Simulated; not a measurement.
# CHOSi (quartet): one geometry, many settings

Aim: run CHOSi (quartet) at one geometry under a spread of methods and options, and see what each costs and gives.

The runs use an electronic-structure code, Gaussian basis; the settings change from run to run.

20 further runs of the same task are left out: 10 that didn't finish, 10 set aside as unsound or not needed. Runs told in other sessions of the task aren't counted.

## (1) The geometry

The geometry is a PBE0/def2-TZVP stationary point (not a proven minimum).

4 atoms, charge 0, spin multiplicity 4.

Atoms are counted from 1 here; the program's logs count them from 0.

Bond lengths: C1–Si2 1.820 Å, C1–H4 1.084 Å, Si2–O3 1.530 Å. Angles: Si2–C1–H4 150.6°, C1–Si2–O3 122.3°.

## (2) HF (ROHF)/cc-pVDZ

in.yaml reads:

```yaml
crystal:
  periodic: [false, false, false]
  atoms:
    - {symbol: C, position_ang: [0.000000, -0.231556, 1.642911]}
    - {symbol: Si, position_ang: [0.000000, 0.419511, -0.056146]}
    - {symbol: O, position_ang: [0.000000, -0.495400, -1.281834]}
    - {symbol: H, position_ang: [0.000000, -1.066454, 2.334393]}
basis:
  gaussian: {orbitals: cc-pVDZ}
magnetization: {spin_polarized: false, initial_magnetization: 3}
hamiltonian: {xc: hf}
output: {forces: true, orbitals: {seedname: orbitals}}
```

Run with:

```console
> dft run in.yaml --threads 1 --pin off --events-out ev --progress --plain --max-ram 2393MiB
```

Standard output:

```text
Functional definition: HF
  name "HF"
  cite "Fock, Z. Phys. 61, 126 (1930) doi:10.1007/BF01340294"
  parent pbe
  exchange = exact_x
  correlation = 0
490 factors; integrals over basis functions are off by at most 7.5e-4 eV
mean field evaluation 1: about -10936.6203 eV, gradient 4.3e1 eV
mean field evaluation 2: about -10936.6694 eV, gradient 4.3e1 eV
mean field evaluation 4: about -10940.6271 eV, gradient 1.7e1 eV
mean field evaluation 8: about -10941.8818 eV, gradient 1.4e0 eV
mean field evaluation 16: about -10873.8637 eV, gradient 1.2e2 eV
mean field evaluation 32: about -10940.0955 eV, gradient 1.0e1 eV
mean field evaluation 64: about -10941.9047 eV, gradient 2.5e-1 eV
mean field -10941.90624335 eV, -402.1076377527 hartree, gradient 3.3e-5 eV, S^2 3.750000; 0 other end points of the search recorded, 0 dependent functions left out
the calculation of the forces begins
reference -10941.90624335 eV, -402.1076377527 hartree; 16, 13 occupied and 35, 38 virtual orbitals, 490 factors
Total energy: -10941.90624335 eV, -402.1076377527 hartree
Atom 0 at     0.000000    -0.231556     1.642911 Å, force     0.000000     0.198427     0.815988 eV/Å
Atom 1 at     0.000000     0.419511    -0.056146 Å, force    -0.000000    -0.661325    -0.883294 eV/Å
Atom 2 at     0.000000    -0.495400    -1.281834 Å, force    -0.000000     0.527714     0.291838 eV/Å
Atom 3 at     0.000000    -1.066454     2.334393 Å, force     0.000000    -0.064816    -0.224532 eV/Å
Dipole moment:     0.000000     0.366806     0.799797 e Å
```

Wall time 1.1 s (1 thread of Arm Neoverse N1, shared host).

## (3) BCCD(T) on ROHF/cc-pVDZ

in.yaml, as its differences from that of step 2:

```diff
@@ -10,3 +10,3 @@
 magnetization: {spin_polarized: false, initial_magnetization: 3}
-hamiltonian: {xc: hf}
-output: {forces: true, orbitals: {seedname: orbitals}}
+correlation: {method: bccd_t, electrons: outside_noble_gas}
+scf: {lower_state_search: off}
```

The command is unchanged.

Standard output, cut to the lines that bear on the results:

```text
Functional definition: HF
  name "HF"
  cite "Fock, Z. Phys. 61, 126 (1930) doi:10.1007/BF01340294"
  parent pbe
[...]
490 factors; integrals over basis functions are off by at most 7.5e-4 eV
[...]
mean field -10941.90624335 eV, -402.1076377527 hartree, gradient 1.9e-6 eV, S^2 3.750000; 0 other end points of the search recorded, 0 dependent functions left out
7 core orbitals not correlated: weight in the atoms' cores, before any rotation towards them, 1.000 or more for the frozen orbitals, at most 0.000 for the correlated occupied ones
reference -10941.90624335 eV, -402.1076377527 hartree; 9, 6 occupied and 35, 38 virtual orbitals, 490 factors
second order -9.56285531 eV of doubles, -0.14879044 eV of singles
cycle   1  -9.66858960 eV  change    4.7e-2 eV  update   1.4e-1
[...]
cycle  16  -10.22229449 eV  change    8.1e-6 eV  update   8.1e-6
perturbative correction -0.44832067 eV, -0.0164754808 hartree
Total energy: -10952.57685851 eV, -402.4997756271 hartree
Checks for a lower state left out: stability, starts, cluster_reference, orbital_swaps, neighbouring_geometries, increment
```

It took 3.8 s on 1 thread of Arm Neoverse N1, shared host.

From the report: correlation -10.6706 eV; largest double amplitude 0.05.

## (4) BCCD(T)/cc-pVDZ

in.yaml, as its differences from that of step 3:

```diff
@@ -9,4 +9,4 @@
   gaussian: {orbitals: cc-pVDZ}
-magnetization: {spin_polarized: false, initial_magnetization: 3}
+magnetization: {spin_polarized: true, initial_magnetization: 3}
+hamiltonian: {xc: {name: B3LYP}}
 correlation: {method: bccd_t, electrons: outside_noble_gas}
-scf: {lower_state_search: off}
```

Launched as before.

Standard output, cut to the lines that bear on the results:

```text
Functional definition: B3LYP
  name "B3LYP"
  cite "Stephens, Devlin, Chabalowski & Frisch, J. Phys. Chem. 98, 11623 (1994) doi:10.1021/j100096a001"
  cite "Becke, Phys. Rev. A 38, 3098 (1988) doi:10.1103/PhysRevA.38.3098"
  cite "Lee, Yang & Parr, Phys. Rev. B 37, 785 (1988) doi:10.1103/PhysRevB.37.785"
  cite "Vosko, Wilk & Nusair, Can. J. Phys. 58, 1200 (1980) doi:10.1139/p80-159"
[...]
490 factors; integrals over basis functions are off by at most 7.5e-4 eV
[...]
mean field -10973.53988165 eV, -403.2701525181 hartree, gradient 2.3e-6 eV, S^2 3.763075; 1 other end points of the search recorded, 0 dependent functions left out
7 core orbitals not correlated: weight in the atoms' cores, before any rotation towards them, 1.000 or more for the frozen orbitals, at most 0.000 for the correlated occupied ones
reference -10941.45731368 eV, -402.0911398916 hartree; 9, 6 occupied and 35, 38 virtual orbitals, 490 factors
second order -10.35077611 eV of doubles, -0.48006145 eV of singles
cycle   1  -9.84883277 eV  change    9.6e-1 eV  update   1.8e-1
[...]
cycle  14  -10.59807257 eV  change    5.3e-6 eV  update   1.2e-5
perturbative correction -0.44935315 eV, -0.0165134238 hartree
Total energy: -10952.50473941 eV, -402.4971252988 hartree
```

Wall time 7.5 s (1 thread of Arm Neoverse N1, shared host).

From the report: ⟨S²⟩ of the determinant 3.763 (pure quartet: 3.75); correlation -11.0474 eV; largest double amplitude 0.05.

## (5) CCSD/cc-pVDZ

in.yaml, as its differences from that of step 4:

```diff
@@ -9,4 +9,4 @@
   gaussian: {orbitals: cc-pVDZ}
-magnetization: {spin_polarized: true, initial_magnetization: 3}
-hamiltonian: {xc: {name: B3LYP}}
-correlation: {method: bccd_t, electrons: outside_noble_gas}
+magnetization: {spin_polarized: false, initial_magnetization: 3}
+hamiltonian: {xc: {name: PBE0}}
+correlation: {method: ccsd, electrons: valence}
```

Launched as before.

Standard output, cut to the lines that bear on the results:

```text
Functional definition: PBE0
  name "PBE0"
  cite "Adamo & Barone, J. Chem. Phys. 110, 6158 (1999) doi:10.1063/1.478522"
  cite "Perdew, Burke & Ernzerhof, Phys. Rev. Lett. 77, 3865 (1996) doi:10.1103/PhysRevLett.77.3865"
  parent pbe
[...]
490 factors; integrals over basis functions are off by at most 7.5e-4 eV
[...]
mean field -10966.17471032 eV, -402.9994874641 hartree, gradient 5.2e-6 eV, S^2 3.750000; 2 other end points of the search recorded, 0 dependent functions left out
[...]
7 core orbitals not correlated: weight in the atoms' cores, before any rotation towards them, 1.000 or more for the frozen orbitals, at most 0.000 for the correlated occupied ones
reference -10941.34287017 eV, -402.0869341704 hartree; 9, 6 occupied and 35, 38 virtual orbitals, 490 factors
second order -10.40728772 eV of doubles, -0.54941852 eV of singles
cycle   1  -9.98175554 eV  change    9.5e-1 eV  update   1.9e-1
[...]
cycle  13  -10.71554364 eV  change    1.4e-5 eV  update   1.1e-5
Total energy: -10952.05841381 eV, -402.4807231357 hartree
```

Wall time 10 s (1 thread of Arm Neoverse N1, shared host).

From the report: correlation -10.7155 eV; T1 0.020; largest double amplitude 0.05. The orbitals are Kohn-Sham ones, so correlation energy and T1 don't compare with those on Hartree-Fock orbitals.

## (6) MRCISD+Q(5,4)/6-31G

in.yaml, as its differences from that of step 5:

```diff
@@ -8,5 +8,4 @@
 basis:
-  gaussian: {orbitals: cc-pVDZ}
+  gaussian: {orbitals: 6-31G}
 magnetization: {spin_polarized: false, initial_magnetization: 3}
-hamiltonian: {xc: {name: PBE0}}
-correlation: {method: ccsd, electrons: valence}
+correlation: {method: fic_mrcisd_q, electrons: outside_noble_gas, active_space: {window: {electrons: 5, orbitals: 4}, states: [{multiplicity: 4, weights: [1, 0.5, 1, 0.5]}]}}
```

The command is unchanged.

Standard output, cut to the lines that bear on the results:

```text
Functional definition: HF
  name "HF"
  cite "Fock, Z. Phys. 61, 126 (1930) doi:10.1007/BF01340294"
  parent pbe
[...]
677 factors; integrals over basis functions are off by at most 7.5e-8 eV
[...]
mean field -10938.79078015 eV, -401.9931465920 hartree, gradient 1.4e-6 eV, S^2 3.750000; 10 other end points of the search recorded, 0 dependent functions left out
reference -10938.79078015 eV, -401.9931465920 hartree; 16, 13 occupied and 17, 20 virtual orbitals, 677 factors
state -10937.57746773 eV, -401.9485581830 hartree
state -10935.34524049 eV, -401.8665253449 hartree
state -10934.81535538 eV, -401.8470524263 hartree
state -10933.40826036 eV, -401.7953426379 hartree
contracted CI cycle   1: correlation 0.00000000 eV, 0.0000000000 hartree, residual 2.17e1 eV
contracted CI cycle   2: correlation -6.08044096 eV, -0.2234520838 hartree, residual 4.97e0 eV
[...]
contracted CI cycle   6: correlation -7.00126167 eV, -0.2572916207 hartree, residual 1.56e-1 eV
contracted CI cycle   7: correlation -7.00190087 eV, -0.2573151109 hartree, residual 7.30e-2 eV
contracted CI cycle   8: correlation -7.00202916 eV, -0.2573198257 hartree, residual 2.82e-2 eV
contracted CI cycle   9: correlation -7.00205205 eV, -0.2573206667 hartree, residual 1.30e-2 eV
contracted CI cycle  10: correlation -7.00205663 eV, -0.2573208351 hartree, residual 5.51e-3 eV
contracted CI cycle  11: correlation -7.00205751 eV, -0.2573208672 hartree, residual 2.49e-3 eV
contracted CI cycle  12: correlation -7.00205770 eV, -0.2573208743 hartree, residual 1.17e-3 eV
state -10933.40826036 eV, -401.7953426379 hartree; corrected -10941.67929078 eV, -402.0992973995 hartree
an earlier search ended where averaged states of different weights were degenerate, so these states were given the mean of their weights and the orbitals were optimised with it; in the result, neighbours among these states lie up to 5.3e-1 eV apart
Total energy: -10943.39909657 eV, -402.1624990966 hartree
```

It took 7 s on 1 thread of Arm Neoverse N1, shared host.

From the report: 3 determinants; active occupations (of the averaged states) 1.33, 1.25, 1.25, 1.17.

## (7) BCCD on ROHF/cc-pVDZ

in.yaml reads:

```yaml
crystal:
  periodic: [false, false, false]
  atoms:
    - {symbol: C, position_ang: [0.000000, -0.231556, 1.642911]}
    - {symbol: Si, position_ang: [0.000000, 0.419511, -0.056146]}
    - {symbol: O, position_ang: [0.000000, -0.495400, -1.281834]}
    - {symbol: H, position_ang: [0.000000, -1.066454, 2.334393]}
basis:
  gaussian: {orbitals: cc-pVDZ}
magnetization: {spin_polarized: false, initial_magnetization: 3}
correlation: {method: bccd, electrons: valence, diis_vectors: 12}
output: {forces: true}
```

Same command.

Standard output, cut to the lines that bear on the results:

```text
Functional definition: HF
  name "HF"
  cite "Fock, Z. Phys. 61, 126 (1930) doi:10.1007/BF01340294"
  parent pbe
[...]
490 factors; integrals over basis functions are off by at most 7.5e-4 eV
[...]
mean field -10941.90624335 eV, -402.1076377527 hartree, gradient 1.9e-6 eV, S^2 3.750000; 6 other end points of the search recorded, 0 dependent functions left out
[...]
determinant -10941.90624335 eV, -402.1076377527 hartree, with singles and doubles -10952.17800976 eV, -402.4851182056 hartree
determinant -10939.78603513 eV, -402.0297215377 hartree, with singles and doubles -10949.08935217 eV, -402.3716121330 hartree
determinant -10939.28004240 eV, -402.0111266477 hartree, with singles and doubles -10949.02120711 eV, -402.3691078481 hartree
determinant -10938.49026411 eV, -401.9821028311 hartree, with singles and doubles -10948.07619747 eV, -402.3343793845 hartree
7 core orbitals not correlated: weight in the atoms' cores, before any rotation towards them, 1.000 or more for the frozen orbitals, at most 0.000 for the correlated occupied ones
reference -10941.90624335 eV, -402.1076377527 hartree; 9, 6 occupied and 35, 38 virtual orbitals, 490 factors
second order -9.56285531 eV of doubles, -0.14879044 eV of singles
cycle   1  -10.18670392 eV  change    8.5e-2 eV  update   4.2e-2
[...]
cycle  16  -10.22229300 eV  change   -2.3e-7 eV  update   1.3e-6
[...]
Total energy: -10952.12853635 eV, -402.4833000916 hartree
Atom 0 at     0.000000    -0.231556     1.642911 Å, force    -0.000000     0.166223     0.539170 eV/Å
Atom 1 at     0.000000     0.419511    -0.056146 Å, force     0.000000     1.251098     0.576188 eV/Å
Atom 2 at     0.000000    -0.495400    -1.281834 Å, force     0.000000    -0.996369    -1.416660 eV/Å
Atom 3 at     0.000000    -1.066454     2.334393 Å, force     0.000000    -0.420951     0.301303 eV/Å
Dipole moment:    -0.000000     0.194359     0.634243 e Å
```

Run time: 22 s. Hardware: 1 thread of Arm Neoverse N1, shared host.

From the report: correlation -10.2223 eV; largest double amplitude 0.05.

## (8) CCSD on UHF/cc-pVDZ

in.yaml reads:

```yaml
crystal:
  periodic: [false, false, false]
  atoms:
    - {symbol: C, position_ang: [0.000000, -0.231556, 1.642911]}
    - {symbol: Si, position_ang: [0.000000, 0.419511, -0.056146]}
    - {symbol: O, position_ang: [0.000000, -0.495400, -1.281834]}
    - {symbol: H, position_ang: [0.000000, -1.066454, 2.334393]}
basis:
  gaussian: {orbitals: cc-pVDZ, point_charges: [{charge: 1.00, position_ang: [4.985, 0.495, -0.592]}]}
magnetization: {spin_polarized: true, initial_magnetization: 3}
correlation: {method: ccsd, electrons: outside_noble_gas}
```

Launched as before.

Standard output, cut to the lines that bear on the results:

```text
Functional definition: HF
  name "HF"
  cite "Fock, Z. Phys. 61, 126 (1930) doi:10.1007/BF01340294"
  parent pbe
[...]
490 factors; integrals over basis functions are off by at most 7.9e-4 eV
[...]
mean field -10942.19490472 eV, -402.1182458622 hartree, gradient 2.9e-6 eV, S^2 3.798946; 10 other end points of the search recorded, 0 dependent functions left out
determinant -10942.19490472 eV, -402.1182458622 hartree, with singles and doubles -10952.20304974 eV, -402.4860384080 hartree
determinant -10940.00563080 eV, -402.0377915296 hartree, with singles and doubles -10949.07500793 eV, -402.3710849918 hartree
determinant -10939.63459043 eV, -402.0241560477 hartree, with singles and doubles -10948.98702379 eV, -402.3678516343 hartree
determinant -10939.38133283 eV, -402.0148490026 hartree, with singles and doubles -10948.83752499 eV, -402.3623576548 hartree
7 core orbitals not correlated: weight in the atoms' cores, before any rotation towards them, 1.000 or more for the frozen orbitals, at most 0.000 for the correlated occupied ones
reference -10942.19490472 eV, -402.1182458622 hartree; 9, 6 occupied and 35, 38 virtual orbitals, 490 factors
second order -9.38920795 eV of doubles, -0.00000000 eV of singles
cycle   1  -10.00917489 eV  change   -1.0e-3 eV  update   2.8e-3
[...]
cycle   9  -10.01091023 eV  change    1.9e-6 eV  update   1.0e-5
Total energy: -10952.20581495 eV, -402.4861400275 hartree
```

It took 12 s on 1 thread of Arm Neoverse N1, shared host.

From the report: ⟨S²⟩ of the determinant 3.799 (pure quartet: 3.75); correlation -10.0109 eV; T1 0.032; largest double amplitude 0.05.

## (9) BCCD on UHF/cc-pVDZ

in.yaml, as its differences from that of step 8:

```diff
@@ -8,4 +8,4 @@
 basis:
-  gaussian: {orbitals: cc-pVDZ, point_charges: [{charge: 1.00, position_ang: [4.985, 0.495, -0.592]}]}
+  gaussian: {orbitals: cc-pVDZ}
 magnetization: {spin_polarized: true, initial_magnetization: 3}
-correlation: {method: ccsd, electrons: outside_noble_gas}
+correlation: {method: bccd, electrons: outside_noble_gas}
```

The command is unchanged.

Standard output, cut to the lines that bear on the results:

```text
Functional definition: HF
  name "HF"
  cite "Fock, Z. Phys. 61, 126 (1930) doi:10.1007/BF01340294"
  parent pbe
[...]
490 factors; integrals over basis functions are off by at most 7.5e-4 eV
[...]
mean field -10942.20527918 eV, -402.1186271168 hartree, gradient 3.5e-6 eV, S^2 3.795171; 16 other end points of the search recorded, 0 dependent functions left out
determinant -10942.20527918 eV, -402.1186271168 hartree, with singles and doubles -10952.19448518 eV, -402.4857236663 hartree
determinant -10940.03198967 eV, -402.0387602004 hartree, with singles and doubles -10949.09492186 eV, -402.3718168152 hartree
determinant -10939.60565143 eV, -402.0230925590 hartree, with singles and doubles -10948.99392651 eV, -402.3681053045 hartree
determinant -10939.52293342 eV, -402.0200527282 hartree, with singles and doubles -10949.02699553 eV, -402.3693205686 hartree
determinant -10939.37028086 eV, -402.0144428499 hartree, with singles and doubles -10948.82433692 eV, -402.3618730023 hartree
determinant -10939.35529855 eV, -402.0138922605 hartree, with singles and doubles -10948.07278169 eV, -402.3342538569 hartree
determinant -10938.19369763 eV, -401.9712042138 hartree, with singles and doubles -10946.89316644 eV, -402.2909037961 hartree
determinant -10938.11470752 eV, -401.9683013810 hartree, with singles and doubles -10946.58946993 eV, -402.2797431552 hartree
7 core orbitals not correlated: weight in the atoms' cores, before any rotation towards them, 1.000 or more for the frozen orbitals, at most 0.000 for the correlated occupied ones
reference -10942.20527918 eV, -402.1186271168 hartree; 9, 6 occupied and 35, 38 virtual orbitals, 490 factors
second order -9.37506777 eV of doubles, -0.00000000 eV of singles
cycle   1  -9.89956649 eV  change    9.0e-2 eV  update   3.2e-2
[...]
cycle  11  -9.92450342 eV  change    5.9e-6 eV  update   1.3e-5
Total energy: -10952.12978260 eV, -402.4833458904 hartree
```

Run time: 19 s. Hardware: 1 thread of Arm Neoverse N1, shared host.

From the report: ⟨S²⟩ of the determinant 3.795 (pure quartet: 3.75); correlation -9.9245 eV; largest double amplitude 0.05.

## (10) CISD/cc-pVDZ

in.yaml, as its differences from that of step 9:

```diff
@@ -9,3 +9,4 @@
   gaussian: {orbitals: cc-pVDZ}
-magnetization: {spin_polarized: true, initial_magnetization: 3}
-correlation: {method: bccd, electrons: outside_noble_gas}
+magnetization: {spin_polarized: false, initial_magnetization: 3}
+correlation: {active_space: {ras: {orbitals: [6, 3, 35], electrons: 15, max_holes: 2, max_particles: 2}, fixed_orbitals: true}}
+scf: {lower_state_search: off}
```

The command is unchanged.

Standard output, cut to the lines that bear on the results:

```text
Functional definition: HF
  name "HF"
  cite "Fock, Z. Phys. 61, 126 (1930) doi:10.1007/BF01340294"
  parent pbe
[...]
490 factors; integrals over basis functions are off by at most 7.5e-4 eV
[...]
mean field -10941.90624335 eV, -402.1076377527 hartree, gradient 1.9e-6 eV, S^2 3.750000; 0 other end points of the search recorded, 0 dependent functions left out
reference -10941.90624335 eV, -402.1076377527 hartree; 16, 13 occupied and 35, 38 virtual orbitals, 490 factors
state -10951.15604216 eV, -402.4475615890 hartree
Total energy: -10951.15604216 eV, -402.4475615890 hartree
Checks for a lower state left out: stability, starts, cluster_reference, orbital_swaps, neighbouring_geometries, increment
```

It took 65 s on 1 thread of Arm Neoverse N1, shared host.

From the report: 293,138 determinants.

## (11) The runs in one table

```
                                       level         correlated  functions  energy (eV)   time
                           HF (ROHF)/cc-pVDZ                            51  -10941.9062  1.1 s
                     BCCD(T) on ROHF/cc-pVDZ  outside noble gas         51  -10952.5769  3.8 s
         BCCD(T)/cc-pVDZ (on B3LYP orbitals)  outside noble gas         51  -10952.5047  7.5 s
             CCSD/cc-pVDZ (on PBE0 orbitals)            valence         51  -10952.0584   10 s
MRCISD+Q(5,4)/6-31G (mean of several states)  outside noble gas         33  -10943.3991    7 s
                        BCCD on ROHF/cc-pVDZ            valence         51  -10952.1285   22 s
 CCSD on UHF/cc-pVDZ (beside a point charge)  outside noble gas         51  -10952.2058   12 s
                         BCCD on UHF/cc-pVDZ  outside noble gas         51  -10952.1298   19 s
                                CISD/cc-pVDZ  outside noble gas         51  -10951.1560   65 s
```

## (12) Results

| quantity | value |
| --- | --- |
| runs | 9 |
| quickest | HF (ROHF)/cc-pVDZ, 1.1 s |
| slowest | CISD/cc-pVDZ, 65 s |

**Reading.** Total energies in different bases, with other cores or another treatment of relativity can't be set against each other. CISD/cc-pVDZ took 57 times as long as HF (ROHF)/cc-pVDZ; the jobs differ in more than the method.
